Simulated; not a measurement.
# Ladder of methods for the band gap of antifluorite Mg₂Sn

Reference value: 0.36 eV (measured, temperature not stated, no zero-point or thermal correction, indirect, Γ–X; as tabulated in Ryu et al. (2019), arXiv:1905.06140).

```
level (code)              value (eV)  difference (eV)
-------------------  ---------------  ---------------
LDA+SOC                0.00            -0.36
PBE+SOC                0.00            -0.36
PBEsol+SOC             0.00            -0.36
HSE06+SOC   0.01 (indirect)            -0.35
```

The printed values look alike only because an overlap of bands counts as zero: the bands overlap by 0.35 eV under LDA, 0.31 eV under PBE and 0.29 eV under PBEsol, whereas HSE06 brings them just apart. No gap at all, against the measurement: LDA+SOC, PBE+SOC, PBEsol+SOC. All 4 levels lie below the reference.

Density-functional values are differences of (generalised) Kohn–Sham levels of a static lattice; semilocal ones lie below quasiparticle gaps as a rule. Measured values hold zero-point and thermal shifts unless a correction is named. A gap of zero in the table means that the bands touch or overlap.  Values are at the measured cell. Cutoffs and k meshes differ between the levels. The program's density-functional and Hartree–Fock values are scalar-relativistic unless marked +SOC, with PAW data made under PBE.

Differences are worked out from the printed values.

The program is a code for electronic structure.
